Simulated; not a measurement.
Rock-salt KCl, relaxed (plane waves) with several semilocal functionals. Each gives its own volume and its own bulk modulus:

```csv
level,V0 (Å³/atom),bulk modulus B0 (GPa),ln V0,ln B0
LDA,28.042,24.25,3.3337,3.1884
PBEsol,30.425,18.44,3.4153,2.9145
PBE,32.486,16.25,3.4808,2.7881
```

Problem. Fit a straight line to ln B0 against ln V0. What does it predict for r²SCAN, whose volume is 31.152 Å³/atom?

Solution. With x = ln V0 and y = ln B0: means 3.40993 and 2.96367; Σ(Δx Δy) = -0.02984, Σ(Δx²) = 0.01086, so the slope is -2.75. At x = 3.4389 the line gives y = 2.96367 + (-2.75) × (3.4389 − 3.40993) = 2.8840, or 17.89 GPa. The run with r²SCAN gives 19.15 GPa, +7.0 % from the line. The rows used scatter about it by up to 3.4 %, while the largest value lies 49 % above the smallest. For comparison, PBE's own equation of state has B′ = 4.8, the slope −d ln B/d ln V at a fixed functional; the two needn't agree, since functionals also differ at one volume.

Measured: 19.7 GPa (measured, 4 K, zero-point motion not removed; as tabulated in Doll and Stoll (1997), arXiv:cond-mat/9707218).

The program's density-functional and Hartree–Fock values are scalar-relativistic unless marked +SOC, with PAW data made under PBE.

The program is a code for electronic structure.
